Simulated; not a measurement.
Ta (bcc (W type), space group No. 229) is relaxed with plane-wave PAW LDA. What lattice parameters of the conventional cell result?

a = 3.253 Å.

Measured, for comparison: a (Å) 3.299 [static lattice; 0 K; as given in Daniel Mejia-Rodriguez, S. B. Trickey, Physical review. B. (2018), arXiv:1807.09216] against 3.253. The calculation is for a static lattice.

Space group Im-3m (bcc (W type)). Symmetry was held in the LDA relaxation. No spin polarisation was allowed. Spin–orbit coupling is left out wherever it is not named.

Potentials: the earlier of the program's two PAW sets. The files were generated under PBE; for other functionals the program regenerates the frozen cores, and for LDA and PBEsol the local potential too.
